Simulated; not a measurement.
**Question.** W (bcc (W type), space group No. 229) is relaxed with r²SCAN (plane waves, PAW). What lattice parameters of the conventional cell result?

**Answer.** a = 3.168 Å.

Measured, for comparison: a (Å) 3.160 [static lattice; 0 K; as given in Daniel Mejia-Rodriguez, S. B. Trickey, Physical review. B. (2018), arXiv:1807.09216] against 3.168. The calculation is for a static lattice.

Space group Im-3m (bcc (W type)). The r²SCAN relaxation kept the symmetry of its start. The run is not spin-polarised. Scalar-relativistic: spin–orbit coupling is off unless named, which matters more the heavier the elements.

Potentials: the later of the program's two PAW sets.
